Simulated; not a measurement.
# SiH₃+ (singlet): correlated methods under varied settings

What do other methods and options give for SiH₃+ (singlet) at this geometry, and how long do they take?

The runs use an electronic-structure code, Gaussian basis; the settings change from run to run.

21 further runs of the same task are left out: 10 that didn't finish, 11 set aside as unsound or not needed.

## Step 1: The system

The geometry is a PBE0/def2-TZVP stationary point (not a proven minimum) of the parent state, kept for this charge and spin.

4 atoms, charge 1, spin multiplicity 1.

Atoms are counted from 1 here; the program's logs count them from 0.

Bond lengths: Si1–H2 1.486 Å, Si1–H3 1.486 Å, Si1–H4 1.486 Å. Angles: H2–Si1–H3 111.3°, H2–Si1–H4 111.3°, H3–Si1–H4 111.3°.

## Step 2: CCSDT(Q) on RHF/6-31G

in.yaml

```yaml
crystal:
  periodic: [false, false, false]
  atoms:
    - {symbol: Si, position_ang: [0.000090, -0.000062, -0.043737]}
    - {symbol: H, position_ang: [1.415348, 0.014593, 0.409118]}
    - {symbol: H, position_ang: [-0.721058, 1.220018, 0.403029]}
    - {symbol: H, position_ang: [-0.696788, -1.232882, 0.406559]}
basis:
  gaussian: {orbitals: 6-31G, fitting: {mean_field: def2-universal-jkfit}}
total_charge: 1
magnetization: {spin_polarized: false}
correlation: {method: ccsdt_q, electrons: all}
accuracy: high
scf: {omitted_lower_state_checks: [cluster_reference]}
```

The run is started by

```console
$ dft run in.yaml --threads 1 --pin off --events-out ev --progress --plain --max-ram 2393MiB
```

The program printed (excerpt; [...] marks lines left out):

```text
Functional definition: HF
  name "HF"
  cite "Fock, Z. Phys. 61, 126 (1930) doi:10.1007/BF01340294"
  parent pbe
[...]
182 factors; integrals over basis functions are off by at most 8.3e-2 eV
[...]
mean field -7898.27957724 eV, -290.2564208172 hartree, gradient 1.8e-8 eV, S^2 0.000000; 0 other end points of the search recorded, 0 dependent functions left out
reference -7898.27957724 eV, -290.2564208172 hartree; 8, 8 occupied and 11, 11 virtual orbitals, 182 factors
second order -1.42278314 eV of doubles, -0.00000000 eV of singles
cycle   1  -1.78408797 eV  change   -3.6e-1 eV  update   5.3e-2
[...]
cycle  17  -2.01196968 eV  change   1.4e-10 eV  update  8.8e-10
perturbative correction -0.00045854 eV, -0.0000168512 hartree
Total energy: -7900.29200546 eV, -290.3303761905 hartree
Checks for a lower state left out: cluster_reference
```

It took 1.3 s on 1 thread of Intel Xeon Platinum 8488C, shared host.

From the report: correlation -2.0124 eV; T1 0.005; largest double amplitude 0.06.

## Step 3: CISD/aug-cc-pVDZ

in.yaml

```yaml
crystal:
  periodic: [false, false, false]
  atoms:
    - {symbol: Si, position_ang: [0.000090, -0.000062, -0.043737]}
    - {symbol: H, position_ang: [1.415348, 0.014593, 0.409118]}
    - {symbol: H, position_ang: [-0.721058, 1.220018, 0.403029]}
    - {symbol: H, position_ang: [-0.696788, -1.232882, 0.406559]}
basis:
  gaussian: {orbitals: aug-cc-pVDZ}
total_charge: 1
correlation: {active_space: {ras: {orbitals: [3, 0, 46], electrons: 6, max_holes: 2, max_particles: 2}, fixed_orbitals: true}}
output: {forces: true}
```

Same command.

The program printed (excerpt; [...] marks lines left out):

```text
Functional definition: HF
  name "HF"
  cite "Fock, Z. Phys. 61, 126 (1930) doi:10.1007/BF01340294"
  parent pbe
[...]
529 factors; integrals over basis functions are off by at most 8.4e-4 eV
[...]
mean field -7899.91754375 eV, -290.3166149764 hartree, gradient 2.1e-6 eV, S^2 0.000000; 0 other end points of the search recorded, 0 dependent functions left out
reference -7899.91754375 eV, -290.3166149764 hartree; 8, 8 occupied and 46, 46 virtual orbitals, 529 factors
state -7902.94217111 eV, -290.4277679817 hartree
[...]
Total energy: -7902.94217111 eV, -290.4277679817 hartree
Atom 0 at     0.000090    -0.000062    -0.043737 Å, force    -0.006600     0.004558     3.212575 eV/Å
Atom 1 at     1.415348     0.014593     0.409118 Å, force     0.314431     0.001571    -1.070220 eV/Å
Atom 2 at    -0.721058     1.220018     0.403029 Å, force    -0.156591     0.267328    -1.071567 eV/Å
Atom 3 at    -0.696788    -1.232882     0.406559 Å, force    -0.151240    -0.273457    -1.070788 eV/Å
Dipole moment:     0.000468    -0.000324    -0.228170 e Å
```

Wall time 2.2 s (1 thread of Intel Xeon Platinum 8488C, shared host); peak memory 0.25 GiB.

From the report: 12,801 determinants.

## Step 4: CCSDT(Q)/B on UHF/def2-SVPD

in.yaml

```yaml
crystal:
  periodic: [false, false, false]
  atoms:
    - {symbol: Si, position_ang: [0.000090, -0.000062, -0.043737]}
    - {symbol: H, position_ang: [1.415348, 0.014593, 0.409118]}
    - {symbol: H, position_ang: [-0.721058, 1.220018, 0.403029]}
    - {symbol: H, position_ang: [-0.696788, -1.232882, 0.406559]}
basis:
  gaussian: {orbitals: def2-SVPD, fitting: {mean_field: def2-universal-jkfit}}
total_charge: 1
magnetization: {spin_polarized: true, initial_magnetization: 0}
correlation: {method: ccsdt_q_b, electrons: valence}
```

Same command.

The program printed (excerpt; [...] marks lines left out):

```text
Functional definition: HF
  name "HF"
  cite "Fock, Z. Phys. 61, 126 (1930) doi:10.1007/BF01340294"
  parent pbe
[...]
182 factors; integrals over basis functions are off by at most 3.7e-1 eV
[...]
mean field -7897.47367237 eV, -290.2268043597 hartree, gradient 2.0e-6 eV, S^2 0.000000; 0 other end points of the search recorded, 0 dependent functions left out
5 core orbitals not correlated: weight in the atoms' cores, before any rotation towards them, 1.000 or more for the frozen orbitals, at most 0.000 for the correlated occupied ones
reference -7897.47367237 eV, -290.2268043597 hartree; 3, 3 occupied and 40, 40 virtual orbitals, 182 factors
second order -2.41123366 eV of doubles, -0.00000000 eV of singles
cycle   1  -2.91789237 eV  change   -5.1e-1 eV  update   5.6e-2
[...]
cycle  11  -3.19334141 eV  change   -4.2e-7 eV  update   5.8e-7
perturbative correction -0.00090298 eV, -0.0000331841 hartree
Total energy: -7900.66791676 eV, -290.3441906761 hartree
```

Wall time 7 s (1 thread of Intel Xeon Platinum 8488C, shared host).

From the report: ⟨S²⟩ of the determinant 0.000 (pure singlet: 0.00); correlation -3.1942 eV; T1 0.011; largest double amplitude 0.05.

## Step 5: CCSDT(Q) on RHF/aug-cc-pVDZ

in.yaml

```yaml
crystal:
  periodic: [false, false, false]
  atoms:
    - {symbol: Si, position_ang: [0.000090, -0.000062, -0.043737]}
    - {symbol: H, position_ang: [1.415348, 0.014593, 0.409118]}
    - {symbol: H, position_ang: [-0.721058, 1.220018, 0.403029]}
    - {symbol: H, position_ang: [-0.696788, -1.232882, 0.406559]}
basis:
  gaussian: {orbitals: aug-cc-pVDZ}
total_charge: 1
magnetization: {spin_polarized: false}
correlation: {method: ccsdt_q, electrons: valence}
accuracy: high
output: {forces: true}
```

The command is unchanged.

The program printed (excerpt; [...] marks lines left out):

```text
Functional definition: HF
  name "HF"
  cite "Fock, Z. Phys. 61, 126 (1930) doi:10.1007/BF01340294"
  parent pbe
[...]
1063 factors; integrals over basis functions are off by at most 3.3e-9 eV
[...]
mean field -7899.91755860 eV, -290.3166155220 hartree, gradient 2.3e-8 eV, S^2 0.000000; 0 other end points of the search recorded, 0 dependent functions left out
5 core orbitals not correlated: weight in the atoms' cores, before any rotation towards them, 1.000 or more for the frozen orbitals, at most 0.000 for the correlated occupied ones
reference -7899.91755860 eV, -290.3166155220 hartree; 3, 3 occupied and 46, 46 virtual orbitals, 1063 factors
second order -2.41828105 eV of doubles, -0.00000000 eV of singles
cycle   1  -2.92837019 eV  change   -5.1e-1 eV  update   5.7e-2
[...]
cycle  20  -3.20577103 eV  change  -1.8e-10 eV  update  3.0e-10
perturbative correction -0.00106425 eV, -0.0000391104 hartree
[...]
Total energy: -7903.12439388 eV, -290.4344645450 hartree
Atom 0 at     0.000090    -0.000062    -0.043737 Å, force    -0.006283     0.004339     3.057946 eV/Å
Atom 1 at     1.415348     0.014593     0.409118 Å, force     0.384819     0.002342    -1.018534 eV/Å
Atom 2 at    -0.721058     1.220018     0.403029 Å, force    -0.192547     0.328101    -1.020183 eV/Å
Atom 3 at    -0.696788    -1.232882     0.406559 Å, force    -0.185988    -0.334782    -1.019229 eV/Å
Dipole moment:     0.000451    -0.000312    -0.219778 e Å
```

Run time: 55 s. Hardware: 1 thread of Intel Xeon Platinum 8488C, shared host; peak memory 1.6 GiB.

From the report: correlation -3.2068 eV; T1 0.011; largest double amplitude 0.05.

## Step 6: CCSDT(Q) on RHF/def2-TZVP

Edit in.yaml of step 5 so:

```diff
@@ -8,7 +8,8 @@
 basis:
-  gaussian: {orbitals: aug-cc-pVDZ}
+  gaussian: {orbitals: def2-TZVP}
 total_charge: 1
 magnetization: {spin_polarized: false}
-correlation: {method: ccsdt_q, electrons: valence}
+correlation: {method: ccsdt_q, electrons: outside_noble_gas, diis_vectors: 4}
 accuracy: high
+scf: {lower_state_search: light}
 output: {forces: true}
```

The command is unchanged.

The program printed (excerpt; [...] marks lines left out):

```text
Functional definition: HF
  name "HF"
  cite "Fock, Z. Phys. 61, 126 (1930) doi:10.1007/BF01340294"
  parent pbe
[...]
933 factors; integrals over basis functions are off by at most 3.5e-9 eV
[...]
mean field -7900.20195442 eV, -290.3270668755 hartree, gradient 3.0e-8 eV, S^2 0.000000; 0 other end points of the search recorded, 0 dependent functions left out
5 core orbitals not correlated: weight in the atoms' cores, before any rotation towards them, 1.000 or more for the frozen orbitals, at most 0.000 for the correlated occupied ones
reference -7900.20195442 eV, -290.3270668755 hartree; 3, 3 occupied and 47, 47 virtual orbitals, 933 factors
second order -2.64438197 eV of doubles, -0.00000000 eV of singles
cycle   1  -3.15169557 eV  change   -5.1e-1 eV  update   5.7e-2
[...]
cycle  21  -3.44262321 eV  change  -4.6e-10 eV  update  2.8e-10
perturbative correction -0.00143678 eV, -0.0000528008 hartree
[...]
Total energy: -7903.64601440 eV, -290.4536337457 hartree
Atom 0 at     0.000090    -0.000062    -0.043737 Å, force    -0.006685     0.004617     3.254125 eV/Å
Atom 1 at     1.415348     0.014593     0.409118 Å, force     0.147224    -0.000104    -1.084411 eV/Å
Atom 2 at    -0.721058     1.220018     0.403029 Å, force    -0.071512     0.123306    -1.085038 eV/Å
Atom 3 at    -0.696788    -1.232882     0.406559 Å, force    -0.069027    -0.127819    -1.084677 eV/Å
Dipole moment:     0.000459    -0.000318    -0.223901 e Å
```

Wall time 62 s (1 thread of Intel Xeon Platinum 8488C, shared host); peak memory 1.7 GiB.

From the report: correlation -3.4441 eV; T1 0.012; largest double amplitude 0.05.

## Step 7: All runs side by side

| level | correlated | functions | energy (eV) | time |
| --- | --- | --- | --- | --- |
| CCSDT(Q) on RHF/6-31G | all | 19 | -7900.2920 | 1.3 s |
| CISD/aug-cc-pVDZ | valence | 54 | -7902.9422 | 2.2 s |
| CCSDT(Q)/B on UHF/def2-SVPD | valence | 48 | -7900.6679 | 7 s |
| CCSDT(Q) on RHF/aug-cc-pVDZ | valence | 54 | -7903.1244 | 55 s |
| CCSDT(Q) on RHF/def2-TZVP | outside noble gas | 55 | -7903.6460 | 62 s |

## Step 8: What came out

```
quantity                            value
    runs                                5
quickest     CCSDT(Q) on RHF/6-31G, 1.3 s
 slowest  CCSDT(Q) on RHF/def2-TZVP, 62 s
```

**Reading.** Total energies in different bases, with other cores or another treatment of relativity can't be set against each other. CCSDT(Q) on RHF/def2-TZVP took 49 times as long as CCSDT(Q) on RHF/6-31G; the jobs differ in more than the method.
